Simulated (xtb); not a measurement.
# HBS (hydrogen boron sulfide): GFN2-xTB

We compute an optimisation with harmonic vibrations of HBS (hydrogen boron sulfide). 

The calculation is run with xtb 6.7.1.

10 further runs of the same task are left out: 10 set aside as unsound or not needed.

**The experiment to reproduce.**

NIST CCCBDB quotes, for the gas: dipole moment 1.3 D.

The results are compared with them further down.

## 1. The molecule

HBS: 3 atoms, total charge 0, spin state singlet. SMILES: `B=S`. The coordinates come from a PBE0-D4/def2-TZVP relaxation. The run starts from this shape.

Bond lengths: B1–S2 1.598 Å, B1–H3 1.175 Å. Angles: S2–B1–H3 180.0°.

## 2. An optimisation with harmonic vibrations at GFN2-xTB

File .CHRG:

```
0
```

File .UHF:

```
0
```

File geom.xyz:

```xyz
3

B     -0.038660    -0.014560     0.134750
S      0.399170     0.147640    -1.393290
H     -0.360510    -0.133080     1.258530
```

Started as:

```sh
$ xtb geom.xyz --ohess vtight | tee out.txt
```

The log of the run:

```text
* xtb version 6.7.1
[...]
          :  # basis functions                  15          :
[...]
          :  # electrons                        10          :
[...]
          :  Hamiltonian                  GFN2-xTB          :
[...]
          :  net charge                          0          :
          :  unpaired electrons                  0          :
[...]
   *** convergence criteria satisfied after 13 iterations ***
[...]
   *** GEOMETRY OPTIMIZATION CONVERGED AFTER 5 ITERATIONS ***
[...]
   *** convergence criteria satisfied after 3 iterations ***
[...]
         ::                     SUMMARY                     ::
         :::::::::::::::::::::::::::::::::::::::::::::::::::::
         :: total energy              -4.995009883030 Eh    ::
         :: gradient norm              0.000015271803 Eh/a0 ::
         :: HOMO-LUMO gap              4.771991625560 eV    ::
         ::.................................................::
         :: SCC energy                -5.051681095347 Eh    ::
         :: -> isotropic ES            0.021544409870 Eh    ::
         :: -> anisotropic ES          0.000997832509 Eh    ::
         :: -> anisotropic XC          0.001458949740 Eh    ::
         :: -> dispersion             -0.000933987253 Eh    ::
         :: repulsion energy           0.056671212317 Eh    ::
         :: add. restraining           0.000000000000 Eh    ::
         :: total charge              -0.000000000000 e     ::
         :::::::::::::::::::::::::::::::::::::::::::::::::::::
[...]
         5        2.0000           -0.4217187             -11.4756 (HOMO)
         6                         -0.2463512              -6.7036 (LUMO)
[...]
     #   Z          covCN         q      C6AA      α(0)
     1   5 B        1.849     0.277    35.721    12.588
     2  16 S        0.903    -0.226   148.704    20.626
     3   1 H        0.946    -0.050     4.095     3.163
[...]
     #   Z sym  total        # sym  WBO       # sym  WBO       # sym  WBO
 ---------------------------------------------------------------------------
     1   5 B    3.440 --     2 S    2.453     3 H    0.988
     2  16 S    2.463 --     1 B    2.453
     3   1 H    0.997 --     1 B    0.988
 ---------------------------------------------------------------------------
[...]
molecular dipole:
                 x           y           z       tot (Debye)
Molecule has the following symmetry elements: (Cinf) (sigma)
It seems to be the Cinfv point group
 q only:       -0.157      -0.058       0.547
[...]
         ::                  THERMODYNAMIC                  ::
         :::::::::::::::::::::::::::::::::::::::::::::::::::::
         :: total free energy          -5.003773415226 Eh   ::
         ::.................................................::
         :: total energy               -4.995009883030 Eh   ::
         :: zero point energy           0.012134295953 Eh   ::
         :: G(RRHO) w/o ZPVE           -0.020897828149 Eh   ::
         :: G(RRHO) contrib.           -0.008763532196 Eh   ::
         :::::::::::::::::::::::::::::::::::::::::::::::::::::
[...]
          | TOTAL ENERGY               -4.995009883030 Eh   |
          | TOTAL ENTHALPY             -4.979215363798 Eh   |
          | TOTAL FREE ENERGY          -5.003773415226 Eh   |
          | GRADIENT NORM               0.000015292737 Eh/α |
[...]
```

Standard error:

```text
normal termination of xtb
```

It also wrote vibspectrum:

```text
$vibrational spectrum
#  mode     symmetry     wave number   IR intensity    selection rules
#                         cm**(-1)      (km*mol⁻¹)        IR
     1                       0.00         0.00000          -
     2                       0.00         0.00000          -
     3                       0.00         0.00000          -
     4                       0.00         0.00000          -
     5                       0.00         0.00000          -
     6        a            578.82        40.43662         YES
     7        a            578.86        40.43837         YES
     8        a           1293.65        13.80083         YES
     9        a           2875.02        52.97693         YES
$end
```

It also wrote xtbopt.xyz:

```text
3
 energy: -4.995009883030 gnorm: 0.000015271803 xtb: 6.7.1
B           -0.04087011856120       -0.01518642900716        0.14260324358914
S            0.39534355422451        0.14614375279793       -1.38000586539181
H           -0.35447343569823       -0.13095732380822        1.23739262180267
```

It took 0.12 s on 1 thread of AMD EPYC 7R43 (Zen 3), shared host.

## 3. Outcome

At GFN2-xTB:

```
                      quantity         value
       total energy at the end   -4.99501 Eh
                 dipole moment        2.50 D
                   HOMO energy     -11.48 eV
                   LUMO energy      -6.70 eV
                 HOMO–LUMO gap       4.77 eV
             dispersion energy  -2.45 kJ/mol
mean polarisability (D4 model)    36.4 bohr³
    lowest harmonic wavenumber      579 cm⁻¹
   highest harmonic wavenumber     2875 cm⁻¹
             zero-point energy   31.9 kJ/mol
```

In words: At the final geometry: Bond lengths: B1–S2 1.592 Å, B1–H3 1.145 Å. Angles: S2–B1–H3 180.0°. All 4 modes are real, so the shape is a minimum at this level. Mulliken charges run from -0.23 on S2 to +0.28 on B1. The measured dipole moment is 1.30 D (NIST CCCBDB); the computed value is 1.20 D (93 %) too high.
